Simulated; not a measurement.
# The lithium atom (doublet): density functionals in def2-QZVPP

Aim: run the lithium atom (doublet) with a set of functionals in one basis and compare levels, spin and time.

Method: def2-QZVPP, all electrons in the functionals, frozen cores in the correlation of double hybrids and RPA; program: unnamed code, Gaussian basis.

Plan: SPW92, PBE, BLYP, revPBE, r2SCAN, B97M-V, PBE0, B3LYP, r2SCANh, r2SCAN0, BHLYP, CAM-B3LYP, wB97X-V, wB97M-V, HSE06, B2PLYP, PBE-QIDH.

2 further runs of the same task are left out: 2 set aside as unsound or not needed.

## Step 1: The atom

A free atom, in its lowest state of this spin that the program finds.

1 atom, charge 0, spin multiplicity 2.

No dispersion term is added; B97M-V, wB97X-V, wB97M-V hold VV10 nonlocal correlation. B3LYP takes the VWN-RPA correlation. HSE06 is the plane-wave form.

## Step 2: SPW92 (unrestricted)

Input file in.yaml:

```yaml
crystal:
  periodic: [false, false, false]
  atoms:
    - {symbol: Li, position_ang: [0.000000, 0.000000, 0.000000]}
basis:
  gaussian: {orbitals: "def2-QZVPP.json"}
magnetization: {spin_polarized: true, initial_magnetization: 1}
hamiltonian: {xc: {name: SPW92}}
```

Command:

```console
dft run in.yaml --threads 1 --pin off --events-out ev --progress --plain --max-ram 2611MiB
```

What it wrote:

```text
Functional definition: SPW92
  name "SPW92"
  cite "Dirac, Proc. Camb. Phil. Soc. 26, 376 (1930) doi:10.1017/S0305004100016108"
  cite "Slater, Phys. Rev. 81, 385 (1951) doi:10.1103/PhysRev.81.385"
  cite "Perdew & Wang, Phys. Rev. B 45, 13244 (1992) doi:10.1103/PhysRevB.45.13244"
  exchange = slater_x
  correlation = pw_c
167 factors; their error is unknown
mean field evaluation 1: about -199.8317 eV, gradient 1.0e0 eV
mean field evaluation 2: about -199.8330 eV, gradient 2.1e-1 eV
mean field evaluation 4: about -199.8191 eV, gradient 1.3e-1 eV
mean field evaluation 8: about -199.8191 eV, gradient 2.0e-6 eV
mean field -199.81914892 eV, -7.3432182804 hartree, gradient 2.0e-6 eV, S^2 0.750003; 0 other end points of the search recorded, 0 dependent functions left out
reference -199.81917875 eV, -7.3432193767 hartree; 2, 1 occupied and 33, 34 virtual orbitals, 167 factors
Total energy: -199.81917875 eV, -7.3432193767 hartree
```

Wall time 0.25 s (1 thread of Intel Xeon, shared host).

From the report: ⟨S²⟩ of the determinant 0.750 (pure doublet: 0.75).

## Step 3: PBE (unrestricted)

Changes to in.yaml since step 2:

```diff
@@ -7,2 +7,3 @@
 magnetization: {spin_polarized: true, initial_magnetization: 1}
-hamiltonian: {xc: {name: SPW92}}
+hamiltonian: {xc: {name: PBE}}
+output: {orbitals: {seedname: orbitals}}
```

Launched as before.

What it wrote:

```text
Functional definition: PBE
  name "PBE"
  cite "Perdew, Burke & Ernzerhof, Phys. Rev. Lett. 77, 3865 (1996) doi:10.1103/PhysRevLett.77.3865"
  parent pbe
  parameter kappa = 0.804
  parameter beta = 0.06672455060314922
  exchange = pbe_x(kappa = kappa, mu = beta*pi^2/3)
  correlation = pbe_c(beta = beta)
167 factors; their error is unknown
mean field evaluation 1: about -203.0648 eV, gradient 3.9e-1 eV
mean field evaluation 2: about -203.0660 eV, gradient 4.1e-2 eV
mean field evaluation 4: about -203.0508 eV, gradient 1.8e-2 eV
mean field evaluation 8: about -203.0508 eV, gradient 8.5e-6 eV
mean field -203.05080062 eV, -7.4619792902 hartree, gradient 8.6e-6 eV, S^2 0.750000; 0 other end points of the search recorded, 0 dependent functions left out
reference -203.05083958 eV, -7.4619807216 hartree; 2, 1 occupied and 33, 34 virtual orbitals, 167 factors
Total energy: -203.05083958 eV, -7.4619807216 hartree
```

Run time: 0.52 s. Hardware: 1 thread of Intel Xeon, shared host.

From the report: ⟨S²⟩ of the determinant 0.750 (pure doublet: 0.75).

## Step 4: BLYP (unrestricted)

Changes to in.yaml since step 3:

```diff
@@ -7,3 +7,2 @@
 magnetization: {spin_polarized: true, initial_magnetization: 1}
-hamiltonian: {xc: {name: PBE}}
-output: {orbitals: {seedname: orbitals}}
+hamiltonian: {xc: {name: BLYP}}
```

Same command.

What it wrote:

```text
Functional definition: BLYP
  name "BLYP"
  cite "Becke, Phys. Rev. A 38, 3098 (1988) doi:10.1103/PhysRevA.38.3098"
  cite "Lee, Yang & Parr, Phys. Rev. B 37, 785 (1988) doi:10.1103/PhysRevB.37.785"
  parameter beta = 0.0042
  parameter a = 0.04918
  parameter b = 0.132
  parameter c = 0.2533
  parameter d = 0.349
  exchange = b88_x(beta = beta)
  correlation = lyp_c(a = a, b = b, c = c, d = d)
167 factors; their error is unknown
mean field evaluation 1: about -203.6256 eV, gradient 3.0e-1 eV
mean field evaluation 2: about -203.6263 eV, gradient 4.6e-2 eV
mean field evaluation 4: about -203.6109 eV, gradient 7.5e-3 eV
mean field evaluation 8: about -203.6109 eV, gradient 5.8e-5 eV
mean field -203.61094700 eV, -7.4825642896 hartree, gradient 5.8e-5 eV, S^2 0.750005; 0 other end points of the search recorded, 0 dependent functions left out
reference -203.61118029 eV, -7.4825728629 hartree; 2, 1 occupied and 33, 34 virtual orbitals, 167 factors
Total energy: -203.61118029 eV, -7.4825728629 hartree
```

Run time: 0.58 s. Hardware: 1 thread of Intel Xeon, shared host.

From the report: ⟨S²⟩ of the determinant 0.750 (pure doublet: 0.75).

## Step 5: revPBE (unrestricted)

Changes to in.yaml since step 4:

```diff
@@ -7,2 +7,2 @@
 magnetization: {spin_polarized: true, initial_magnetization: 1}
-hamiltonian: {xc: {name: BLYP}}
+hamiltonian: {xc: {name: revPBE}}
```

Same command.

What it wrote:

```text
Functional definition: revPBE
  name "revPBE"
  cite "Zhang & Yang, Phys. Rev. Lett. 80, 890 (1998) doi:10.1103/PhysRevLett.80.890"
  cite "Perdew, Burke & Ernzerhof, Phys. Rev. Lett. 77, 3865 (1996) doi:10.1103/PhysRevLett.77.3865"
  parameter kappa = 1.245
  parameter beta = 0.06672455060314922
  exchange = pbe_x(kappa = kappa, mu = beta*pi^2/3)
  correlation = pbe_c(beta = beta)
167 factors; their error is unknown
mean field evaluation 1: about -203.7373 eV, gradient 4.2e-1 eV
mean field evaluation 2: about -203.7393 eV, gradient 5.8e-2 eV
mean field evaluation 4: about -203.7240 eV, gradient 1.4e-2 eV
mean field evaluation 8: about -203.7240 eV, gradient 2.0e-5 eV
mean field -203.72402473 eV, -7.4867198198 hartree, gradient 2.2e-5 eV, S^2 0.750001; 0 other end points of the search recorded, 0 dependent functions left out
reference -203.72407335 eV, -7.4867216065 hartree; 2, 1 occupied and 33, 34 virtual orbitals, 167 factors
Total energy: -203.72407335 eV, -7.4867216065 hartree
```

It took 0.59 s on 1 thread of Intel Xeon, shared host.

From the report: ⟨S²⟩ of the determinant 0.750 (pure doublet: 0.75).

## Step 6: r2SCAN (unrestricted)

Changes to in.yaml since step 5:

```diff
@@ -7,2 +7,2 @@
 magnetization: {spin_polarized: true, initial_magnetization: 1}
-hamiltonian: {xc: {name: revPBE}}
+hamiltonian: {xc: {name: r2SCAN}}
```

The command is unchanged.

What it wrote:

```text
Functional definition: r2SCAN
  name "r2SCAN"
  cite "Furness, Kaplan, Ning, Perdew & Sun, J. Phys. Chem. Lett. 11, 8208 (2020) doi:10.1021/acs.jpclett.0c02405"
  cite "Furness, Kaplan, Ning, Perdew & Sun, J. Phys. Chem. Lett. 11, 9248 (2020) doi:10.1021/acs.jpclett.0c03077"
  parent r2scan
  parameter k0 = 0.174
  parameter k1 = 0.065
  parameter a1 = 4.9479
  exchange = r2scan_x(k0 = k0, k1 = k1, a1 = a1)
  correlation = r2scan_c
167 factors; their error is unknown
mean field evaluation 1: about -203.5448 eV, gradient 3.6e-1 eV
mean field evaluation 2: about -203.5467 eV, gradient 5.9e-2 eV
mean field evaluation 4: about -203.5308 eV, gradient 1.0e-2 eV
mean field evaluation 8: about -203.5308 eV, gradient 1.1e-5 eV
mean field -203.53082090 eV, -7.4796197101 hartree, gradient 7.1e-6 eV, S^2 0.750030; 0 other end points of the search recorded, 0 dependent functions left out
reference -203.53085126 eV, -7.4796208257 hartree; 2, 1 occupied and 33, 34 virtual orbitals, 167 factors
Total energy: -203.53085126 eV, -7.4796208257 hartree
```

Run time: 0.85 s. Hardware: 1 thread of Intel Xeon, shared host.

From the report: ⟨S²⟩ of the determinant 0.750 (pure doublet: 0.75).

## Step 7: B97M-V (unrestricted)

Changes to in.yaml since step 6:

```diff
@@ -7,2 +7,2 @@
 magnetization: {spin_polarized: true, initial_magnetization: 1}
-hamiltonian: {xc: {name: r2SCAN}}
+hamiltonian: {xc: {name: B97M-V}}
```

Launched as before.

What it wrote, shortened:

```text
Functional definition: B97M-V
  name "B97M-V"
  cite "Mardirossian & Head-Gordon, J. Chem. Phys. 142, 074111 (2015) doi:10.1063/1.4907719"
  cite "Becke, J. Chem. Phys. 107, 8554 (1997) doi:10.1063/1.475007"
  cite "Vydrov & Van Voorhis, J. Chem. Phys. 133, 244103 (2010) doi:10.1063/1.3521275"
  # Of w^i u^j: cxij and so on, Table III.
[...]
  gx(w, u) = cx00 + cx01*u + cx02*u^2 + (cx10 + cx11*u)*w
  gss(w, u) = css00 + css02*u^2 + css10*w + (css32*w^3 + css42*w^4)*u^2
  gos(w, u) = cos00 + cos01*u + cos03*u^3 + cos10*w + cos32*w^3*u^2
[...]
      + integral(e_c_pw_mod_opposite_spin*gos(b97_w_opposite, b97_u_opposite)) + vv10(b, c)
167 factors; their error is unknown
[...]
mean field -204.33209552 eV, -7.5090660091 hartree, gradient 3.7e-6 eV, S^2 0.750116; 0 other end points of the search recorded, 0 dependent functions left out
reference -204.33214595 eV, -7.5090678623 hartree; 2, 1 occupied and 33, 34 virtual orbitals, 167 factors
Total energy: -204.33214595 eV, -7.5090678623 hartree
```

It took 1.1 s on 1 thread of Intel Xeon, shared host.

From the report: ⟨S²⟩ of the determinant 0.750 (pure doublet: 0.75).

## Step 8: PBE0 (unrestricted)

Changes to in.yaml since step 7:

```diff
@@ -7,2 +7,3 @@
 magnetization: {spin_polarized: true, initial_magnetization: 1}
-hamiltonian: {xc: {name: B97M-V}}
+hamiltonian: {xc: {name: PBE0}}
+output: {orbitals: {seedname: orbitals}}
```

Launched as before.

What it wrote:

```text
Functional definition: PBE0
  name "PBE0"
  cite "Adamo & Barone, J. Chem. Phys. 110, 6158 (1999) doi:10.1063/1.478522"
  cite "Perdew, Burke & Ernzerhof, Phys. Rev. Lett. 77, 3865 (1996) doi:10.1103/PhysRevLett.77.3865"
  parent pbe
  parameter a = 0.25
  parameter kappa = 0.804
  parameter beta = 0.06672455060314922
  exchange = (1 - a)*pbe_x(kappa = kappa, mu = beta*pi^2/3) + a*exact_x
  correlation = pbe_c(beta = beta)
167 factors; their error is unknown
mean field evaluation 1: about -203.1961 eV, gradient 4.4e-1 eV
mean field evaluation 2: about -203.2026 eV, gradient 1.1e-1 eV
mean field evaluation 4: about -203.1899 eV, gradient 1.2e-1 eV
mean field evaluation 8: about -203.1899 eV, gradient 2.7e-5 eV
mean field -203.18992683 eV, -7.4670920839 hartree, gradient 2.7e-5 eV, S^2 0.750001; 0 other end points of the search recorded, 0 dependent functions left out
reference -203.18995641 eV, -7.4670931708 hartree; 2, 1 occupied and 33, 34 virtual orbitals, 167 factors
Total energy: -203.18995641 eV, -7.4670931708 hartree
```

Run time: 0.5 s. Hardware: 1 thread of Intel Xeon, shared host.

From the report: ⟨S²⟩ of the determinant 0.750 (pure doublet: 0.75).

## Step 9: B3LYP (unrestricted)

Changes to in.yaml since step 8:

```diff
@@ -7,3 +7,2 @@
 magnetization: {spin_polarized: true, initial_magnetization: 1}
-hamiltonian: {xc: {name: PBE0}}
-output: {orbitals: {seedname: orbitals}}
+hamiltonian: {xc: {name: B3LYP}}
```

Launched as before.

What it wrote:

```text
Functional definition: B3LYP
  name "B3LYP"
  cite "Stephens, Devlin, Chabalowski & Frisch, J. Phys. Chem. 98, 11623 (1994) doi:10.1021/j100096a001"
  cite "Becke, Phys. Rev. A 38, 3098 (1988) doi:10.1103/PhysRevA.38.3098"
  cite "Lee, Yang & Parr, Phys. Rev. B 37, 785 (1988) doi:10.1103/PhysRevB.37.785"
  cite "Vosko, Wilk & Nusair, Can. J. Phys. 58, 1200 (1980) doi:10.1139/p80-159"
  parameter a0 = 0.2
  parameter ax = 0.72
  parameter ac = 0.81
  exchange = (1 - a0 - ax)*slater_x + ax*b88_x + a0*exact_x
  correlation = (1 - ac)*vwn_rpa_c + ac*lyp_c
167 factors; their error is unknown
mean field evaluation 1: about -203.9023 eV, gradient 3.6e-1 eV
mean field evaluation 2: about -203.9055 eV, gradient 6.4e-2 eV
mean field evaluation 4: about -203.8920 eV, gradient 1.3e-2 eV
mean field evaluation 8: about -203.8920 eV, gradient 1.0e-5 eV
mean field -203.89199812 eV, -7.4928927280 hartree, gradient 9.8e-6 eV, S^2 0.750009; 0 other end points of the search recorded, 0 dependent functions left out
reference -203.89217476 eV, -7.4928992194 hartree; 2, 1 occupied and 33, 34 virtual orbitals, 167 factors
Total energy: -203.89217476 eV, -7.4928992194 hartree
```

Run time: 0.57 s. Hardware: 1 thread of Intel Xeon, shared host.

From the report: ⟨S²⟩ of the determinant 0.750 (pure doublet: 0.75).

## Step 10: r2SCANh (unrestricted)

Changes to in.yaml since step 9:

```diff
@@ -7,2 +7,2 @@
 magnetization: {spin_polarized: true, initial_magnetization: 1}
-hamiltonian: {xc: {name: B3LYP}}
+hamiltonian: {xc: {name: r2SCANh}}
```

Same command.

What it wrote:

```text
Functional definition: r2SCANh
  name "r2SCANh"
  cite "Bursch, Neugebauer, Ehlert & Grimme, J. Chem. Phys. 156, 134105 (2022) doi:10.1063/5.0086040"
  cite "Furness, Kaplan, Ning, Perdew & Sun, J. Phys. Chem. Lett. 11, 8208 (2020) doi:10.1021/acs.jpclett.0c02405"
  cite "Furness, Kaplan, Ning, Perdew & Sun, J. Phys. Chem. Lett. 11, 9248 (2020) doi:10.1021/acs.jpclett.0c03077"
  parent r2scan
  parameter a = 0.1
  parameter k0 = 0.174
  parameter k1 = 0.065
  parameter a1 = 4.9479
  exchange = (1 - a)*r2scan_x(k0 = k0, k1 = k1, a1 = a1) + a*exact_x
  correlation = r2scan_c
167 factors; their error is unknown
mean field evaluation 1: about -203.5372 eV, gradient 3.9e-1 eV
mean field evaluation 2: about -203.5410 eV, gradient 7.9e-2 eV
mean field evaluation 4: about -203.5260 eV, gradient 1.3e-2 eV
mean field evaluation 8: about -203.5260 eV, gradient 2.1e-5 eV
mean field -203.52598371 eV, -7.4794419464 hartree, gradient 1.2e-5 eV, S^2 0.750029; 0 other end points of the search recorded, 0 dependent functions left out
reference -203.52601120 eV, -7.4794429568 hartree; 2, 1 occupied and 33, 34 virtual orbitals, 167 factors
Total energy: -203.52601120 eV, -7.4794429568 hartree
```

It took 0.84 s on 1 thread of Intel Xeon, shared host.

From the report: ⟨S²⟩ of the determinant 0.750 (pure doublet: 0.75).

[end of part 1 of 2]
